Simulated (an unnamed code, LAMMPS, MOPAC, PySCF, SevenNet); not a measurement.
## Rock-salt MgO, lattice constant a

Reference value: 4.189 Å (measured, static lattice: zero-point anharmonic expansion removed; as tabulated in Mejia-Rodriguez and Trickey (2018), arXiv:1807.09216).

| level (code) | value (Å) |
|---|---|
| ionic model lewis1985b (shell model, LAMMPS) | 4.210 |
| MNDO semi-empirical Hartree-Fock (MOPAC) | 4.626 |
| SevenNet-l3i5 | 4.255 |
| LDA (unnamed code) | 4.160 |
| PBE (unnamed code) | 4.254 |
| PBEsol-D3(BJ) (unnamed code) | … |
| r²SCAN+rVV10 (unnamed code) | … |
| LC-ωPBE (unnamed code) | … |
| r²SCANh (unnamed code) | 4.192 |
| Hartree–Fock (unnamed code) | … |
| MP2 (PySCF) | 4.250 ± 0.02 |
| CCSD (PySCF) | 4.228 ± 0.02 |

Fill in the missing entries.


- PBEsol-D3(BJ) (unnamed code), value (Å): 4.176
- r²SCAN+rVV10 (unnamed code), value (Å): 4.195
- LC-ωPBE (unnamed code), value (Å): 4.202
- Hartree–Fock (unnamed code), value (Å): 4.184

Errors against the reference: ionic model lewis1985b +0.50 %, MNDO semi-empirical Hartree-Fock (MOPAC) +10.4 %, SevenNet-l3i5 +1.58 %, LDA -0.69 %, PBE +1.55 %, PBEsol-D3(BJ) -0.31 %, r²SCAN+rVV10 +0.14 %, LC-ωPBE +0.31 %, r²SCANh +0.07 %, Hartree–Fock -0.12 %, MP2 +1.46 %, CCSD +0.93 %.

Once the reference is moved by up to 0.12 % (a margin picked here for doubts on the reference and the settings) and values within 0.10 % count as equal, the nearest can be r²SCANh (+0.07 %), Hartree–Fock (-0.12 %) or r²SCAN+rVV10 (+0.14 %). Farthest off among them: MNDO semi-empirical Hartree-Fock (MOPAC) (+10.4 %). Within 2 %: ionic model lewis1985b, SevenNet-l3i5, LDA, PBE, PBEsol-D3(BJ), r²SCAN+rVV10, LC-ωPBE, r²SCANh, Hartree–Fock, MP2, CCSD.

A ± on a computed value is a rough bar: the spread of its extrapolation, a floor set from checks against published values, or a statistical error. MNDO semi-empirical Hartree-Fock (MOPAC): the cell moved over 20 % in volume from its start. MNDO semi-empirical Hartree-Fock (MOPAC): the method was fitted mainly to molecules. MNDO semi-empirical Hartree-Fock (MOPAC): the run uses a supercell at the zone centre in place of a k mesh. Cutoffs and k meshes differ between the levels. The unnamed code's density-functional and Hartree–Fock values are scalar-relativistic unless marked +SOC, with PAW data made under PBE.

Empirical potentials (ionic model lewis1985b) are fitted to chosen data: where that held the value shown, agreement is built in, and what lay outside the fit can be far off. Machine-learned potentials (SevenNet-l3i5) are trained on DFT data: a solid inside that data is no test of them.

Differences are worked out from the printed values.
